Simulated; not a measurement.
## Band gap of chalcopyrite CuGaS2: levels of theory against measurement

Reference value: 2.5 eV (measured, temperature not stated, no zero-point or thermal correction, direct or pseudo-direct at Γ; as tabulated in Ghosh et al. (2024), arXiv:2401.16805).

| level (code) | value (eV) | cell (Å³/atom) |
|---|---|---|
| LDA+SOC | 0.61 (direct) | 18.75 |
| PBEsol+SOC | 0.66 (direct) | 18.75 |
| revPBE | 0.60 (direct) | 19.67 |
| PBE-D4 | 0.86 (direct) | 18.39 |
| PBEsol-D3(BJ) | ? | 17.76 |
| r²SCAN+rVV10 | 1.28 (direct) | 18.38 |
| HSE06 | ? | 18.95 |

Q: Fill in the missing entries.

A: 
- PBEsol-D3(BJ), value (eV): 0.95 (direct)
- HSE06, value (eV): 2.15 (direct)

Differences against the reference: LDA+SOC -1.89 eV, PBEsol+SOC -1.84 eV, revPBE -1.90 eV, PBE-D4 -1.64 eV, PBEsol-D3(BJ) -1.55 eV, r²SCAN+rVV10 -1.22 eV, HSE06 -0.35 eV.

Of the ranked levels HSE06 (-0.35 eV) comes nearest. Once the reference is moved by up to 0.18 eV (a margin picked here for doubts on the reference and the settings, and for temperature and zero-point motion) and values within 0.03 eV count as equal, the farthest can be revPBE (-1.90 eV) or LDA+SOC (-1.89 eV). All 7 levels lie below the reference.

Density-functional gaps are differences of (generalised) Kohn–Sham levels of a static lattice; semilocal ones lie below quasiparticle gaps as a rule. Measured gaps hold zero-point and thermal shifts unless a correction is named. Spin–orbit coupling is included only where a level's name says +SOC; with heavier elements it mostly lowers gaps and can invert bands.  Values are at the level's own equilibrium cell; LDA+SOC at the measured cell (atoms relaxed with PBEsol); PBEsol+SOC at the measured cell (atoms relaxed with PBEsol). Cutoffs and k meshes differ between the levels. The program's density-functional and Hartree–Fock values are scalar-relativistic unless marked +SOC, with PAW data made under PBE.

Differences are worked out from the printed values.
